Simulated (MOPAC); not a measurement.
A run for MOPAC: AM1 on CH2O (SMILES C=O), a point of a bond scan (R = 1.439 Å).

```
AM1 1SCF PRECISE CHARGE=0 THREADS=1
CH2O

C     -0.51670530 1     0.09829819 1     0.00047900 1
O      0.89657543 1    -0.17056481 1    -0.00083116 1
H     -1.26944100 1    -0.71409007 1     0.00072611 1
H     -0.91855633 1     1.13033542 1     0.00130223 1
```

The log:

```
*******************************************************************************
 **                                                                           **
 **                              MOPAC v23.2.5                                **
 **                                                                           **
 *******************************************************************************
 ** MOPAC's Digital Object Identifier: https://doi.org/10.5281/zenodo.6511958 **
 **                                                                           **
 ** Please cite the open-source release paper for use of this MOPAC version:  **
 ** J. E. Moussa and J. J. P. Stewart (2026)                                  **
 ** MOPAC: An open-source semiempirical molecular orbital program             **
 ** J. Open Source Softw., 11(119), 8025, https://doi.org/10.21105/joss.08025 **
 *******************************************************************************

                              AM1 CALCULATION RESULTS

 *******************************************************************************
 *  AM1        - The AM1 Hamiltonian to be used
 *
 *
 *
 *                 CHARGE ON SYSTEM = 0
 *
 *
 *
 *  PRECISE    - TIGHTER CRITERIA TO BE USED
 *  1SCF       - DO 1 SCF AND THEN STOP
 *  THREADS=1  - MULTI-THREADING NOT USED
 *  T=         - A TIME OF 172800.0 SECONDS REQUESTED
 *  DUMP=N     - RESTART FILE WRITTEN EVERY 7200.0 SECONDS REQUESTED
 *******************************************************************************
AM1 1SCF PRECISE CHARGE=0 THREADS=1
 CH2O

   ATOM   CHEMICAL          X               Y               Z
  NUMBER   SYMBOL      (ANGSTROMS)     (ANGSTROMS)     (ANGSTROMS)

     1       C         -0.51670530  *   0.09829819  *   0.00047900  *
     2       O          0.89657543  *  -0.17056481  *  -0.00083116  *
     3       H         -1.26944100  *  -0.71409007  *   0.00072611  *
     4       H         -0.91855633  *   1.13033542  *   0.00130223  *



          CARTESIAN COORDINATES

    NO.       ATOM           X           Y           Z

     1         C         -0.5167      0.0983      0.0005
     2         O          0.8966     -0.1706     -0.0008
     3         H         -1.2694     -0.7141      0.0007
     4         H         -0.9186      1.1303      0.0013

  H: (AM1): M.J.S. DEWAR ET AL, J. AM. CHEM. SOC. 107 3902-3909 (1985)
  C: (AM1): M.J.S. DEWAR ET AL, J. AM. CHEM. SOC. 107 3902-3909 (1985)
  O: (AM1): M.J.S. DEWAR ET AL, J. AM. CHEM. SOC. 107 3902-3909 (1985)

           Empirical Formula: C H2 O  =     4 atoms



      MOLECULAR POINT GROUP   :   C2v


      RHF CALCULATION, NO. OF DOUBLY OCCUPIED LEVELS = 6


 -------------------------------------------------------------------------------
 AM1 1SCF PRECISE CHARGE=0 THREADS=1
 CH2O



     1SCF WAS SPECIFIED, SO BFGS WAS NOT USED
     SCF FIELD WAS ACHIEVED


                              AM1 CALCULATION
                                                       MOPAC v23.2.5 Linux




          FINAL HEAT OF FORMATION =          8.90147 KCAL/MOL =      37.24376 KJ/MOL


          COSMO AREA              =         63.19 SQUARE ANGSTROMS
          COSMO VOLUME            =         44.75 CUBIC ANGSTROMS

          IONIZATION POTENTIAL    =         11.031387 EV
          HOMO LUMO ENERGIES (EV) =        -11.031 -0.302
          NO. OF FILLED LEVELS    =          6
          MOLECULAR WEIGHT        =         30.0262         POINT GROUP:  C2v

          MOLECULAR DIMENSIONS (Angstroms)

            Atom       Atom       Distance
            H     3    O     2     2.23317
            H     4    O     2     1.70356
            C     1    O     2     0.00000


          SCF CALCULATIONS        =          1





   ATOM   CHEMICAL          X               Y               Z
  NUMBER   SYMBOL      (ANGSTROMS)     (ANGSTROMS)     (ANGSTROMS)

     1       C         -0.51670530  *   0.09829819  *   0.00047900  *
     2       O          0.89657543  *  -0.17056481  *  -0.00083116  *
     3       H         -1.26944100  *  -0.71409007  *   0.00072611  *
     4       H         -0.91855633  *   1.13033542  *   0.00130223  *

                             CARTESIAN COORDINATES

   1    C       -0.516705300     0.098298190     0.000479000
   2    O        0.896575430    -0.170564810    -0.000831160
   3    H       -1.269441000    -0.714090070     0.000726110
   4    H       -0.918556330     1.130335420     0.001302230


           Empirical Formula: C H2 O  =     4 atoms



      MOLECULAR POINT GROUP   :   C2v


                  EIGENVALUES
 -34.71732 -25.56899 -15.81085 -15.49501 -12.33888 -11.03139  -0.30184   2.78049
   3.74378   4.96000


              NET ATOMIC CHARGES AND DIPOLE CONTRIBUTIONS

  ATOM NO.   TYPE          CHARGE      No. of ELECS.   s-Pop       p-Pop
    1          C           0.100925        3.8991     1.33521     2.56387
    2          O          -0.328781        6.3288     1.95300     4.37578
    3          H           0.113928        0.8861     0.88607
    4          H           0.113928        0.8861     0.88607
 DIPOLE           X         Y         Z       TOTAL
 POINT-CHG.    -2.864     0.545     0.003     2.915
 HYBRID        -0.295     0.056     0.000     0.301
 SUM           -3.159     0.601     0.003     3.216


          ATOMIC ORBITAL ELECTRON POPULATIONS

     Atom    s        px        py        pz
    1  C   1.33521   0.93009   0.98571   0.64807
    2  O   1.95300   1.09187   1.93199   1.35193
    3  H   0.88607
    4  H   0.88607

 **********************
 *                    *
 * JOB ENDED NORMALLY *
 *                    *
 **********************




 == MOPAC DONE ==
```

The run finished.

Cost: very roughly 0.020 core-seconds.
